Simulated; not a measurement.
### Question
Cu$_{3}$Au (Cu3Au type, Pm-3m) is relaxed with PBE (plane waves, PAW). What lattice parameters of the conventional cell result?

### Answer
a = 3.781 Å.

Measured, for comparison: a (Å) 3.750 [temperature not stated; as given in Niraj K. Nepal, Santosh Adhikari, Jefferson E. Bates et al., Physical review. B. (2019), arXiv:1905.09348] against 3.781. The calculation is for a static lattice.

The PBE relaxation kept the symmetry of its start; of distortions, only those at the zone centre were tested. No spin polarisation was allowed. Spin–orbit coupling is left out wherever it is not named.

Potentials: the later of the program's two PAW sets.
